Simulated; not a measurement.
**SiNO (quartet): wB97M-V, B2PLYP, PBE-QIDH, RPA-PBE over vertical spin and charge gaps and displaced geometries, cc-pVDZ**

How well do these functionals follow the top wave-function level for SiNO (quartet) over vertical spin and charge gaps and displaced geometries?

The runs use an electronic-structure code, Gaussian basis; cc-pVDZ, all electrons in the functionals, frozen cores in the correlation of double hybrids and RPA.

The runs, in order: wB97M-V, B2PLYP, PBE-QIDH, RPA-PBE, at charge 0, quartet; charge 0, doublet; charge 0, sextet; charge 1, triplet; charge 1, quintet; displaced geometry v1; displaced geometry v2 (not every functional at every point).

35 further runs of the same task are left out: 11 for a known fault of the program, 10 that didn't finish, 14 set aside as unsound or not needed. Runs told in other sessions of the task aren't counted.

### Step 1. The system

The geometry is a PBE0/def2-TZVP stationary point (not a proven minimum).

3 atoms, charge 0, spin multiplicity 4.

Atoms are counted from 1 here; the program's logs count them from 0.

Bond lengths: N1–O2 1.289 Å, O2–Si3 1.710 Å. Angles: N1–O2–Si3 128.1°.

No dispersion term is added; wB97M-V holds VV10 nonlocal correlation.

The geometry shown and the zero of energy belong to the point charge 0, quartet. The yardstick, UCCSDT(Q), and other wave-function levels (R restricted, U unrestricted, valence and pair active spaces) come from earlier runs.

### Step 2. wB97M-V, charge 0, quartet

in.yaml

```yaml
crystal:
  periodic: [false, false, false]
  atoms:
    - {symbol: N, position_ang: [0.000000, -0.294753, 1.597255]}
    - {symbol: O, position_ang: [0.000000, 0.427443, 0.529787]}
    - {symbol: Si, position_ang: [0.000000, -0.096502, -1.098380]}
basis:
  gaussian: {orbitals: cc-pVDZ}
magnetization: {spin_polarized: true, initial_magnetization: 3}
hamiltonian: {xc: {name: wB97M-V}}
output: {forces: true, orbitals: {seedname: orbitals}}
```

Run with:

```
dft run in.yaml --threads 1 --pin off --events-out ev --progress --plain --max-ram 2393MiB
```

Standard output, shortened:

```text
Functional definition: wB97M-V
  name "wB97M-V"
  cite "Mardirossian & Head-Gordon, J. Chem. Phys. 144, 214110 (2016) doi:10.1063/1.4952647"
  cite "Becke, J. Chem. Phys. 107, 8554 (1997) doi:10.1063/1.475007"
  cite "Vydrov & Van Voorhis, J. Chem. Phys. 133, 244103 (2010) doi:10.1063/1.3521275"
  # Of w^i u^j: cxij and so on, Table III.
[...]
  gx(w, u) = 1 - cx + cx01*u + cx10*w
  gss(w, u) = css00 + css04*u^4 + css10*w + css20*w^2 + css43*w^4*u^3
  gos(w, u) = cos00 + cos10*w + (cos20 + cos21*u)*w^2 + (cos60 + cos61*u)*w^6
[...]
      + integral(e_c_pw_mod_opposite_spin*gos(b97_w_opposite, b97_u_opposite)) + vv10(b, c)
452 factors; integrals over basis functions are off by at most 1.1e-3 eV
118 factors; integrals over basis functions are off by at most 1.3e-5 eV
[...]
mean field -11408.54967055 eV, -419.2564674001 hartree, gradient 2.6e-5 eV, S^2 3.758057; 1 other end points of the search recorded, 0 dependent functions left out
[...]
reference -11408.54969600 eV, -419.2564683351 hartree; 16, 13 occupied and 30, 33 virtual orbitals, 452 factors
Total energy: -11408.54969600 eV, -419.2564683351 hartree
Atom 0 at     0.000000    -0.294753     1.597255 Å, force     0.000000    -0.359779     0.536370 eV/Å
Atom 1 at     0.000000     0.427443     0.529787 Å, force    -0.000000     0.678364     0.459955 eV/Å
Atom 2 at     0.000000    -0.096502    -1.098380 Å, force     0.000000    -0.318585    -0.996325 eV/Å
Dipole moment:    -0.000000    -0.007613    -0.337194 e Å
```

Run time: 7.5 s. Hardware: 1 thread of Arm Neoverse V1, shared host.

From the report: ⟨S²⟩ of the determinant 3.758 (pure quartet: 3.75).

### Step 3. wB97M-V, charge 0, doublet

in.yaml: that of step 2 with these lines changed.

```diff
@@ -8,3 +8,3 @@
   gaussian: {orbitals: cc-pVDZ}
-magnetization: {spin_polarized: true, initial_magnetization: 3}
+magnetization: {spin_polarized: true, initial_magnetization: 1}
 hamiltonian: {xc: {name: wB97M-V}}
```

The command is unchanged.

Standard output, shortened:

```text
Functional definition: wB97M-V
  name "wB97M-V"
  cite "Mardirossian & Head-Gordon, J. Chem. Phys. 144, 214110 (2016) doi:10.1063/1.4952647"
  cite "Becke, J. Chem. Phys. 107, 8554 (1997) doi:10.1063/1.475007"
  cite "Vydrov & Van Voorhis, J. Chem. Phys. 133, 244103 (2010) doi:10.1063/1.3521275"
  # Of w^i u^j: cxij and so on, Table III.
[...]
  gx(w, u) = 1 - cx + cx01*u + cx10*w
  gss(w, u) = css00 + css04*u^4 + css10*w + css20*w^2 + css43*w^4*u^3
  gos(w, u) = cos00 + cos10*w + (cos20 + cos21*u)*w^2 + (cos60 + cos61*u)*w^6
[...]
      + integral(e_c_pw_mod_opposite_spin*gos(b97_w_opposite, b97_u_opposite)) + vv10(b, c)
452 factors; integrals over basis functions are off by at most 1.1e-3 eV
118 factors; integrals over basis functions are off by at most 1.3e-5 eV
[...]
mean field -11408.44736039 eV, -419.2527075710 hartree, gradient 8.3e-6 eV, S^2 1.753642; 6 other end points of the search recorded, 0 dependent functions left out
[...]
reference -11408.44738600 eV, -419.2527085122 hartree; 15, 14 occupied and 31, 32 virtual orbitals, 452 factors
Total energy: -11408.44738600 eV, -419.2527085122 hartree
Atom 0 at     0.000000    -0.294753     1.597255 Å, force    -0.000000    -0.345288     0.737235 eV/Å
Atom 1 at     0.000000     0.427443     0.529787 Å, force    -0.000000     0.574416     0.287498 eV/Å
Atom 2 at     0.000000    -0.096502    -1.098380 Å, force     0.000000    -0.229128    -1.024733 eV/Å
Dipole moment:    -0.000000    -0.019340    -0.351012 e Å
```

Run time: 51 s. Hardware: 1 thread of Arm Neoverse V1, shared host.

From the report: ⟨S²⟩ of the determinant 1.754 (pure doublet: 0.75). The determinant of wB97M-V (⟨S²⟩ 1.75) is far from a pure spin state, so its energy mixes those of several spin states; that is harmless only where they are near-degenerate.

From charge 0, quartet: +2.4 kcal/mol.

### Step 4. wB97M-V, charge 0, sextet

in.yaml: that of step 3 with these lines changed.

```diff
@@ -8,3 +8,3 @@
   gaussian: {orbitals: cc-pVDZ}
-magnetization: {spin_polarized: true, initial_magnetization: 1}
+magnetization: {spin_polarized: true, initial_magnetization: 5}
 hamiltonian: {xc: {name: wB97M-V}}
```

Launched as before.

Standard output, shortened:

```text
Functional definition: wB97M-V
  name "wB97M-V"
  cite "Mardirossian & Head-Gordon, J. Chem. Phys. 144, 214110 (2016) doi:10.1063/1.4952647"
  cite "Becke, J. Chem. Phys. 107, 8554 (1997) doi:10.1063/1.475007"
  cite "Vydrov & Van Voorhis, J. Chem. Phys. 133, 244103 (2010) doi:10.1063/1.3521275"
  # Of w^i u^j: cxij and so on, Table III.
[...]
  gx(w, u) = 1 - cx + cx01*u + cx10*w
  gss(w, u) = css00 + css04*u^4 + css10*w + css20*w^2 + css43*w^4*u^3
  gos(w, u) = cos00 + cos10*w + (cos20 + cos21*u)*w^2 + (cos60 + cos61*u)*w^6
[...]
      + integral(e_c_pw_mod_opposite_spin*gos(b97_w_opposite, b97_u_opposite)) + vv10(b, c)
452 factors; integrals over basis functions are off by at most 1.1e-3 eV
118 factors; integrals over basis functions are off by at most 1.3e-5 eV
[...]
mean field -11404.36006378 eV, -419.1025021910 hartree, gradient 8.2e-5 eV, S^2 8.755503; 0 other end points of the search recorded, 0 dependent functions left out
[...]
reference -11404.36008839 eV, -419.1025030956 hartree; 17, 12 occupied and 29, 34 virtual orbitals, 452 factors
Total energy: -11404.36008839 eV, -419.1025030956 hartree
Atom 0 at     0.000000    -0.294753     1.597255 Å, force     0.000000    -1.373688     1.266123 eV/Å
Atom 1 at     0.000000     0.427443     0.529787 Å, force    -0.000000     1.926416    -0.602044 eV/Å
Atom 2 at     0.000000    -0.096502    -1.098380 Å, force     0.000000    -0.552728    -0.664079 eV/Å
Dipole moment:    -0.000000    -0.035135    -0.517431 e Å
```

Wall time 6.5 s (1 thread of Arm Neoverse V1, shared host).

From the report: ⟨S²⟩ of the determinant 8.756 (pure sextet: 8.75).

From charge 0, quartet: +96.6 kcal/mol.

### Step 5. wB97M-V, charge 1, triplet

in.yaml: that of step 4 with these lines changed.

```diff
@@ -8,4 +8,5 @@
   gaussian: {orbitals: cc-pVDZ}
-magnetization: {spin_polarized: true, initial_magnetization: 5}
+total_charge: 1
+magnetization: {spin_polarized: true, initial_magnetization: 2}
 hamiltonian: {xc: {name: wB97M-V}}
-output: {forces: true, orbitals: {seedname: orbitals}}
+output: {orbitals: {seedname: orbitals}}
```

The command is unchanged.

Standard output, shortened:

```text
Functional definition: wB97M-V
  name "wB97M-V"
  cite "Mardirossian & Head-Gordon, J. Chem. Phys. 144, 214110 (2016) doi:10.1063/1.4952647"
  cite "Becke, J. Chem. Phys. 107, 8554 (1997) doi:10.1063/1.475007"
  cite "Vydrov & Van Voorhis, J. Chem. Phys. 133, 244103 (2010) doi:10.1063/1.3521275"
  # Of w^i u^j: cxij and so on, Table III.
[...]
  gx(w, u) = 1 - cx + cx01*u + cx10*w
  gss(w, u) = css00 + css04*u^4 + css10*w + css20*w^2 + css43*w^4*u^3
  gos(w, u) = cos00 + cos10*w + (cos20 + cos21*u)*w^2 + (cos60 + cos61*u)*w^6
[...]
      + integral(e_c_pw_mod_opposite_spin*gos(b97_w_opposite, b97_u_opposite)) + vv10(b, c)
452 factors; integrals over basis functions are off by at most 1.1e-3 eV
118 factors; integrals over basis functions are off by at most 1.3e-5 eV
[...]
mean field -11400.97870256 eV, -418.9782394580 hartree, gradient 5.5e-5 eV, S^2 2.010680; 0 other end points of the search recorded, 0 dependent functions left out
reference -11400.97872946 eV, -418.9782404467 hartree; 15, 13 occupied and 31, 33 virtual orbitals, 452 factors
Total energy: -11400.97872946 eV, -418.9782404467 hartree
```

Wall time 7 s (1 thread of Arm Neoverse V1, shared host).

From the report: ⟨S²⟩ of the determinant 2.011 (pure triplet: 2.00).

From charge 0, quartet: +174.6 kcal/mol.

### Step 6. wB97M-V, charge 1, quintet

in.yaml: that of step 5 with these lines changed.

```diff
@@ -9,4 +9,4 @@
 total_charge: 1
-magnetization: {spin_polarized: true, initial_magnetization: 2}
+magnetization: {spin_polarized: true, initial_magnetization: 4}
 hamiltonian: {xc: {name: wB97M-V}}
-output: {orbitals: {seedname: orbitals}}
+output: {forces: true, orbitals: {seedname: orbitals}}
```

Launched as before.

Standard output, shortened:

```text
Functional definition: wB97M-V
  name "wB97M-V"
  cite "Mardirossian & Head-Gordon, J. Chem. Phys. 144, 214110 (2016) doi:10.1063/1.4952647"
  cite "Becke, J. Chem. Phys. 107, 8554 (1997) doi:10.1063/1.475007"
  cite "Vydrov & Van Voorhis, J. Chem. Phys. 133, 244103 (2010) doi:10.1063/1.3521275"
  # Of w^i u^j: cxij and so on, Table III.
[...]
  gx(w, u) = 1 - cx + cx01*u + cx10*w
  gss(w, u) = css00 + css04*u^4 + css10*w + css20*w^2 + css43*w^4*u^3
  gos(w, u) = cos00 + cos10*w + (cos20 + cos21*u)*w^2 + (cos60 + cos61*u)*w^6
[...]
      + integral(e_c_pw_mod_opposite_spin*gos(b97_w_opposite, b97_u_opposite)) + vv10(b, c)
452 factors; integrals over basis functions are off by at most 1.1e-3 eV
118 factors; integrals over basis functions are off by at most 1.3e-5 eV
[...]
mean field -11396.48695815 eV, -418.8131708957 hartree, gradient 6.5e-6 eV, S^2 6.018777; 3 other end points of the search recorded, 0 dependent functions left out
[...]
reference -11396.48698475 eV, -418.8131718733 hartree; 16, 12 occupied and 30, 34 virtual orbitals, 452 factors
Total energy: -11396.48698475 eV, -418.8131718733 hartree
Atom 0 at     0.000000    -0.294753     1.597255 Å, force     0.000000    -0.843092     1.057603 eV/Å
Atom 1 at     0.000000     0.427443     0.529787 Å, force    -0.000000     0.623867    -1.998749 eV/Å
Atom 2 at     0.000000    -0.096502    -1.098380 Å, force     0.000000     0.219225     0.941146 eV/Å
Dipole moment:    -0.000000    -0.171831    -1.009904 e Å
```

Wall time 9.5 s (1 thread of Arm Neoverse V1, shared host).

From the report: ⟨S²⟩ of the determinant 6.019 (pure quintet: 6.00).

From charge 0, quartet: +278.2 kcal/mol.

### Step 7. wB97M-V, displaced geometry v1

in.yaml

```yaml
crystal:
  periodic: [false, false, false]
  atoms:
    - {symbol: N, position_ang: [-0.022557, -0.311177, 1.626321]}
    - {symbol: O, position_ang: [-0.023390, 0.394876, 0.547700]}
    - {symbol: Si, position_ang: [0.024574, -0.069759, -1.123080]}
basis:
  gaussian: {orbitals: cc-pVDZ}
magnetization: {spin_polarized: true, initial_magnetization: 3}
hamiltonian: {xc: {name: wB97M-V}}
output: {forces: true, orbitals: {seedname: orbitals}}
```

The command is unchanged.

Standard output, shortened:

```text
Functional definition: wB97M-V
  name "wB97M-V"
  cite "Mardirossian & Head-Gordon, J. Chem. Phys. 144, 214110 (2016) doi:10.1063/1.4952647"
  cite "Becke, J. Chem. Phys. 107, 8554 (1997) doi:10.1063/1.475007"
  cite "Vydrov & Van Voorhis, J. Chem. Phys. 133, 244103 (2010) doi:10.1063/1.3521275"
  # Of w^i u^j: cxij and so on, Table III.
[...]
  gx(w, u) = 1 - cx + cx01*u + cx10*w
  gss(w, u) = css00 + css04*u^4 + css10*w + css20*w^2 + css43*w^4*u^3
  gos(w, u) = cos00 + cos10*w + (cos20 + cos21*u)*w^2 + (cos60 + cos61*u)*w^6
[...]
      + integral(e_c_pw_mod_opposite_spin*gos(b97_w_opposite, b97_u_opposite)) + vv10(b, c)
452 factors; integrals over basis functions are off by at most 1.1e-3 eV
118 factors; integrals over basis functions are off by at most 1.4e-5 eV
[...]
mean field -11408.56210588 eV, -419.2569243900 hartree, gradient 1.6e-5 eV, S^2 3.758536; 1 other end points of the search recorded, 0 dependent functions left out
[...]
reference -11408.56213140 eV, -419.2569253279 hartree; 16, 13 occupied and 30, 33 virtual orbitals, 452 factors
Total energy: -11408.56213140 eV, -419.2569253279 hartree
Atom 0 at    -0.022557    -0.311177     1.626321 Å, force     0.005792    -0.312899     0.205753 eV/Å
Atom 1 at    -0.023390     0.394876     0.547700 Å, force    -0.019960     0.529968     0.161094 eV/Å
Atom 2 at     0.024574    -0.069759    -1.123080 Å, force     0.014168    -0.217069    -0.366847 eV/Å
Dipole moment:     0.007456    -0.005003    -0.366395 e Å
```

Wall time 9.5 s (1 thread of Arm Neoverse V1, shared host).

From the report: ⟨S²⟩ of the determinant 3.759 (pure quartet: 3.75).

From charge 0, quartet: -0.3 kcal/mol.

### Step 8. wB97M-V, displaced geometry v2

in.yaml

```yaml
crystal:
  periodic: [false, false, false]
  atoms:
    - {symbol: N, position_ang: [0.088077, -0.285432, 1.592412]}
    - {symbol: O, position_ang: [-0.076797, 0.445138, 0.536537]}
    - {symbol: Si, position_ang: [-0.000177, -0.111231, -1.099810]}
basis:
  gaussian: {orbitals: cc-pVDZ}
magnetization: {spin_polarized: true, initial_magnetization: 3}
hamiltonian: {xc: {name: wB97M-V}}
output: {orbitals: {seedname: orbitals}}
```

The command is unchanged.

Standard output, shortened:

```text
Functional definition: wB97M-V
  name "wB97M-V"
  cite "Mardirossian & Head-Gordon, J. Chem. Phys. 144, 214110 (2016) doi:10.1063/1.4952647"
  cite "Becke, J. Chem. Phys. 107, 8554 (1997) doi:10.1063/1.475007"
  cite "Vydrov & Van Voorhis, J. Chem. Phys. 133, 244103 (2010) doi:10.1063/1.3521275"
  # Of w^i u^j: cxij and so on, Table III.
[...]
  gx(w, u) = 1 - cx + cx01*u + cx10*w
  gss(w, u) = css00 + css04*u^4 + css10*w + css20*w^2 + css43*w^4*u^3
  gos(w, u) = cos00 + cos10*w + (cos20 + cos21*u)*w^2 + (cos60 + cos61*u)*w^6
[...]
      + integral(e_c_pw_mod_opposite_spin*gos(b97_w_opposite, b97_u_opposite)) + vv10(b, c)
452 factors; integrals over basis functions are off by at most 1.2e-3 eV
118 factors; integrals over basis functions are off by at most 1.4e-5 eV
[...]
mean field -11408.56659883 eV, -419.2570895029 hartree, gradient 2.9e-5 eV, S^2 3.758042; 1 other end points of the search recorded, 0 dependent functions left out
reference -11408.56662433 eV, -419.2570904398 hartree; 16, 13 occupied and 30, 33 virtual orbitals, 452 factors
Total energy: -11408.56662433 eV, -419.2570904398 hartree
```

It took 7 s on 1 thread of Arm Neoverse V1, shared host.

From the report: ⟨S²⟩ of the determinant 3.758 (pure quartet: 3.75).

From charge 0, quartet: -0.4 kcal/mol.

### Step 9. B2PLYP, charge 0, quartet

in.yaml

```yaml
crystal:
  periodic: [false, false, false]
  atoms:
    - {symbol: N, position_ang: [0.000000, -0.294753, 1.597255]}
    - {symbol: O, position_ang: [0.000000, 0.427443, 0.529787]}
    - {symbol: Si, position_ang: [0.000000, -0.096502, -1.098380]}
basis:
  gaussian: {orbitals: cc-pVDZ}
magnetization: {spin_polarized: true, initial_magnetization: 3}
hamiltonian: {xc: {name: B2PLYP}}
correlation: {electrons: outside_noble_gas}
```

Launched as before.

Standard output, shortened:

```text
Functional definition: B2PLYP
  name "B2PLYP"
  cite "Grimme, J. Chem. Phys. 124, 034108 (2006) doi:10.1063/1.2148954"
  cite "Becke, Phys. Rev. A 38, 3098 (1988) doi:10.1103/PhysRevA.38.3098"
  cite "Lee, Yang & Parr, Phys. Rev. B 37, 785 (1988) doi:10.1103/PhysRevB.37.785"
[...]
452 factors; integrals over basis functions are off by at most 1.1e-3 eV
[...]
mean field -11400.34880782 eV, -418.9550912535 hartree, gradient 1.4e-6 eV, S^2 3.769928; 2 other end points of the search recorded, 0 dependent functions left out
7 core orbitals not correlated: weight in the atoms' cores, before any rotation towards them, 1.000 or more for the frozen orbitals, at most 0.000 for the correlated occupied ones
reference -11400.34890948 eV, -418.9550949893 hartree; 9, 6 occupied and 30, 33 virtual orbitals, 452 factors
second order -11.84102823 eV of doubles, -0.00000000 eV of singles
Total energy: -11403.54598710 eV, -419.0725854248 hartree
```

Wall time 2.7 s (1 thread of Arm Neoverse V1, shared host).

From the report: ⟨S²⟩ of the determinant 3.770 (pure quartet: 3.75).

### Step 10. B2PLYP, charge 0, doublet

in.yaml: that of step 9 with these lines changed.

```diff
@@ -8,3 +8,3 @@
   gaussian: {orbitals: cc-pVDZ}
-magnetization: {spin_polarized: true, initial_magnetization: 3}
+magnetization: {spin_polarized: true, initial_magnetization: 1}
 hamiltonian: {xc: {name: B2PLYP}}
```

Launched as before.

Standard output, shortened:

```text
Functional definition: B2PLYP
  name "B2PLYP"
  cite "Grimme, J. Chem. Phys. 124, 034108 (2006) doi:10.1063/1.2148954"
  cite "Becke, Phys. Rev. A 38, 3098 (1988) doi:10.1103/PhysRevA.38.3098"
  cite "Lee, Yang & Parr, Phys. Rev. B 37, 785 (1988) doi:10.1103/PhysRevB.37.785"
[...]
452 factors; integrals over basis functions are off by at most 1.1e-3 eV
[...]
mean field -11400.26071808 eV, -418.9518540151 hartree, gradient 3.4e-6 eV, S^2 1.766470; 7 other end points of the search recorded, 0 dependent functions left out
7 core orbitals not correlated: weight in the atoms' cores, before any rotation towards them, 1.000 or more for the frozen orbitals, at most 0.000 for the correlated occupied ones
reference -11400.26081989 eV, -418.9518577568 hartree; 8, 7 occupied and 31, 32 virtual orbitals, 452 factors
second order -11.82346508 eV of doubles, -0.00000000 eV of singles
Total energy: -11403.45315546 eV, -419.0691739252 hartree
```

It took 9 s on 1 thread of Arm Neoverse V1, shared host.

From the report: ⟨S²⟩ of the determinant 1.766 (pure doublet: 0.75). The determinant of B2PLYP (⟨S²⟩ 1.77) is far from a pure spin state, so its energy mixes those of several spin states; that is harmless only where they are near-degenerate.

From charge 0, quartet: +2.1 kcal/mol.

### Step 11. B2PLYP, charge 0, sextet

in.yaml: that of step 10 with these lines changed.

```diff
@@ -8,3 +8,3 @@
   gaussian: {orbitals: cc-pVDZ}
-magnetization: {spin_polarized: true, initial_magnetization: 1}
+magnetization: {spin_polarized: true, initial_magnetization: 5}
 hamiltonian: {xc: {name: B2PLYP}}
```

Launched as before.

Standard output, shortened:

```text
Functional definition: B2PLYP
  name "B2PLYP"
  cite "Grimme, J. Chem. Phys. 124, 034108 (2006) doi:10.1063/1.2148954"
  cite "Becke, Phys. Rev. A 38, 3098 (1988) doi:10.1103/PhysRevA.38.3098"
  cite "Lee, Yang & Parr, Phys. Rev. B 37, 785 (1988) doi:10.1103/PhysRevB.37.785"
[...]
452 factors; integrals over basis functions are off by at most 1.1e-3 eV
[...]
mean field -11396.77361886 eV, -418.8237054826 hartree, gradient 1.3e-6 eV, S^2 8.762601; 0 other end points of the search recorded, 0 dependent functions left out
7 core orbitals not correlated: weight in the atoms' cores, before any rotation towards them, 1.000 or more for the frozen orbitals, at most 0.000 for the correlated occupied ones
reference -11396.77371933 eV, -418.8237091746 hartree; 10, 5 occupied and 29, 34 virtual orbitals, 452 factors
second order -10.74254876 eV of doubles, -0.00000000 eV of singles
Total energy: -11399.67420749 eV, -418.9303001487 hartree
```

Run time: 1.9 s. Hardware: 1 thread of Arm Neoverse V1, shared host.

From the report: ⟨S²⟩ of the determinant 8.763 (pure sextet: 8.75).

From charge 0, quartet: +89.3 kcal/mol.

### Step 12. B2PLYP, charge 1, triplet

in.yaml: that of step 11 with these lines changed.

```diff
@@ -8,3 +8,4 @@
   gaussian: {orbitals: cc-pVDZ}
-magnetization: {spin_polarized: true, initial_magnetization: 5}
+total_charge: 1
+magnetization: {spin_polarized: true, initial_magnetization: 2}
 hamiltonian: {xc: {name: B2PLYP}}
```

The command is unchanged.

Standard output, shortened:

```text
Functional definition: B2PLYP
  name "B2PLYP"
  cite "Grimme, J. Chem. Phys. 124, 034108 (2006) doi:10.1063/1.2148954"
  cite "Becke, Phys. Rev. A 38, 3098 (1988) doi:10.1103/PhysRevA.38.3098"
  cite "Lee, Yang & Parr, Phys. Rev. B 37, 785 (1988) doi:10.1103/PhysRevB.37.785"
[...]
452 factors; integrals over basis functions are off by at most 1.1e-3 eV
[...]
mean field -11392.65779490 eV, -418.6724517419 hartree, gradient 4.1e-6 eV, S^2 2.016040; 2 other end points of the search recorded, 0 dependent functions left out
7 core orbitals not correlated: weight in the atoms' cores, before any rotation towards them, 1.000 or more for the frozen orbitals, at most 0.000 for the correlated occupied ones
reference -11392.65789643 eV, -418.6724554728 hartree; 8, 6 occupied and 31, 33 virtual orbitals, 452 factors
second order -11.93305417 eV of doubles, -0.00000000 eV of singles
Total energy: -11395.87982105 eV, -418.7908590189 hartree
```

Run time: 3.1 s. Hardware: 1 thread of Arm Neoverse V1, shared host.

From the report: ⟨S²⟩ of the determinant 2.016 (pure triplet: 2.00).

From charge 0, quartet: +176.8 kcal/mol.

[end of part 1 of 2]
